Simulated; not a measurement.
Formation enthalpy of some layered and molecular crystals

Method: r²SCAN+rVV10 (unnamed code, PAW). References are measured values at room or unstated temperature, uncorrected unless marked, so that the deviations hold thermal and zero-point effects besides the level's error. The table is a random draw of 6 from 8 solids with such references.

Values in eV/atom.

```tsv
solid	reference	r²SCAN+rVV10	deviation (eV/atom)
litharge PbO	-1.137	-1.270	-0.133
1T (CdI2-type) SnSe2	-0.43	-0.467	-0.037
KHCO3 (P2₁/c, No. 14)	-1.664	-1.664	0.000
1T (CdI2-type) ZrS2	-1.96	-1.801	+0.159
1T (CdI2-type) MgI2	-1.268	-1.222	+0.046
tetradymite Bi2Se3	-0.291	-0.439	-0.148
```

Over these 6 solids the mean deviation is -0.019 eV/atom, the mean absolute deviation 0.087 eV/atom (median 0.090 eV/atom), and the worst case 1T (CdI2-type) ZrS2 at +0.159 eV/atom; the value is too low in 3 of 6 cases. Over all 8, from unrounded values, the mean deviation is -0.032 eV/atom and the mean absolute deviation 0.083 eV/atom (median 0.076 eV/atom).

Spin–orbit coupling is left out, also for the solids with elements from indium on (litharge PbO, 1T (CdI2-type) SnSe2, 1T (CdI2-type) MgI2, tetradymite Bi2Se3); its size isn't shown.

Formation is from the elements' reference phases, gases as molecules.

Differences are worked out from the printed values.

The solid named is at each level's own relaxed cell; a reference phase can be a single point on another level's cell. Caveats: the relaxation could not lower the start's symmetry, so the cell can be a saddle point above a distorted one (KHCO3). The unnamed code's density-functional and Hartree–Fock values are scalar-relativistic unless marked +SOC, with PAW data made under PBE.

Not in this set, of the layered and molecular crystals with a reference value in our tables and a result at some level: 14 for no value at r²SCAN+rVV10 (not run, a failed fit, an unstable or unbound cell, or a value held back for tests); 2 for a reference of another kind, counted apart; 2 for a run that failed a test (r²SCAN+rVV10); 1 for a doubt noted on the run at r²SCAN+rVV10; 1 for sources at odds. These can be a level's best or worst cases. At least 3 more with a reference value are held back for tests. Solids without a released value at any level aren't counted. Sums of energies from LAMMPS, tight-binding programs and other DFT programs aren't taken.

References as tabulated in Zhang et al. (2018), doi:10.1038/s41524-018-0065-z; Wang et al. (2021), doi:10.1038/s41598-021-94550-5; Friedrich et al. (2018), arXiv:1811.08952; the CRC Handbook.
